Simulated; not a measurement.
In the unnamed program at the PBEsol level (PAW), MgTe in the zinc blende structure (F-43m) relaxes to a = 6.439 Å. Mg has 4 nearest neighbours from 2.79 Å (tetrahedral); Te has 4 nearest neighbours from 2.79 Å (tetrahedral). Against the elements it lies at -0.82 eV/atom, with no fitted shifts.

The Kohn–Sham gap is 2.35 eV (direct). The valence maximum lies at Γ and the conduction minimum at Γ. HSE06 on the same cell gives 3.33 eV. Gap from PBEsol with spin–orbit coupling: 2.08 eV. Electrons at the band edge weigh 0.16 mₑ (isotropic).

An equation-of-state fit gives a bulk modulus of 36.2 GPa. The relaxed-ion elastic constants in GPa are C11 = 45.5, C12 = 31.6, C44 = 16.4. The elastic constants imply a Debye temperature near 183 K. Perturbation theory gives ε∞ = 5.61. Born charges are Mg +1.91, Te -1.91 e. Bader charges are Mg +1.53, Te -1.53 e.

Measured, for comparison: gap (eV) 3.67 [0 K or low temperature; 2 K; as given in arXiv:1206.3780] against 2.35 (2.08 with spin–orbit coupling); HSE06 3.33. The calculation is for a static lattice.

Symmetry was held in the PBEsol relaxation. The references are the lowest solids computed at this level, not always the standard phases. Spin–orbit coupling is left out wherever it is not named.

Potentials: the later of the program's two PAW sets.
